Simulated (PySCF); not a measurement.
dihydrogen (H2), singlet, at the geometry of the source list; PySCF with SVWN5/def2-SVP.

Input for PySCF:
```python
from pyscf import gto, scf, dft

mol = gto.Mole()
mol.atom = '''
    H     0.00000000    0.00000000    0.36858300
    H     0.00000000    0.00000000   -0.36858300
'''
mol.basis = 'def2-svp'
mol.verbose = 4
mol.build()

mf = dft.RKS(mol)
mf.xc = 'lda,vwn'
mf.kernel()
```

It wrote (shortened):

```
PySCF version 2.14.0

[INPUT] verbose = 4
[INPUT] num. atoms = 2
[INPUT] num. electrons = 2
[INPUT] charge = 0
[INPUT] spin (= nelec alpha-beta = 2S) = 0
[INPUT] symmetry False subgroup None
[INPUT] Mole.unit = angstrom
[INPUT] Symbol           X                Y                Z      unit          X                Y                Z       unit  Magmom
[INPUT]  1 H      0.000000000000   0.000000000000   0.368583000000 AA    0.000000000000   0.000000000000   0.696520924171 Bohr   0.0
[INPUT]  2 H      0.000000000000   0.000000000000  -0.368583000000 AA    0.000000000000   0.000000000000  -0.696520924171 Bohr   0.0

nuclear repulsion = 0.717853524063779
number of shells = 6
number of NR pGTOs = 14
number of NR cGTOs = 10
basis = def2-svp
ecp = {}

******** <class 'pyscf.dft.rks.RKS'> ********
method = RKS
initial guess = minao
damping factor = 0
level_shift factor = 0
DIIS = <class 'pyscf.scf.diis.CDIIS'>
diis_start_cycle = 1
diis_space = 8
diis_damp = 0
SCF conv_tol = 1e-09
SCF conv_tol_grad = None
SCF max_cycles = 50
direct_scf = True
direct_scf_tol = 1e-13
XC library pyscf.dft.libxc version 7.1.2
    S. Lehtola, C. Steigemann, M. J. T. Oliveira, and M. A. L. Marques,  SoftwareX 7, 1–5 (2018)
XC functionals = lda,vwn
    P. A. M. Dirac,  Math. Proc. Cambridge Philos. Soc. 26, 376 (1930)
    F. Bloch,  Z. Phys. 57, 545 (1929)
    S. H. Vosko, L. Wilk, and M. Nusair,  Can. J. Phys. 58, 1200 (1980)
radial grids:
    Treutler-Ahlrichs [JCP 102, 346 (1995); DOI:10.1063/1.469408] (M4) radial grids

becke partition: Becke, JCP 88, 2547 (1988); DOI:10.1063/1.454033
pruning grids: <function nwchem_prune>
grids dens level: 3
symmetrized grids: False
atomic radii adjust function: <function treutler_atomic_radii_adjust>
small_rho_cutoff = 0
Set gradient conv threshold to 3.16228e-05
Initial guess from minao.
tot grids = 19616
init E= -0.932768716984295
  HOMO = -0.416944534985901  LUMO = 0.0382306019833844  gap/eV = 12.38595
cycle= 1 E= -1.13019033271836  delta_E= -0.197  |g|= 0.0521  |ddm|= 0.72
  HOMO = -0.358775822950866  LUMO = 0.0640197863008803  gap/eV = 11.50485
cycle= 2 E= -1.13130954691446  delta_E= -0.00112  |g|= 0.0161  |ddm|= 0.0794
  HOMO = -0.373004489510946  LUMO = 0.0571969164681437  gap/eV = 11.70638
cycle= 3 E= -1.13142972884751  delta_E= -0.00012  |g|= 7.92e-05  |ddm|= 0.019
  HOMO = -0.372926034713488  LUMO = 0.0572321747486113  gap/eV = 11.70520
cycle= 4 E= -1.13142973222814  delta_E= -3.38e-09  |g|= 6.71e-07  |ddm|= 0.000111
  HOMO = -0.372926125691905  LUMO = 0.0572315963319346  gap/eV = 11.70519
cycle= 5 E= -1.13142973222833  delta_E= -1.95e-13  |g|= 8.49e-11  |ddm|= 9.38e-07
  HOMO = -0.37292612580221  LUMO = 0.0572315962968231  gap/eV = 11.70519
Extra cycle  E= -1.13142973222833  delta_E= -4.44e-16  |g|= 2.75e-11  |ddm|= 1.63e-10
converged SCF energy = -1.13142973222833
```
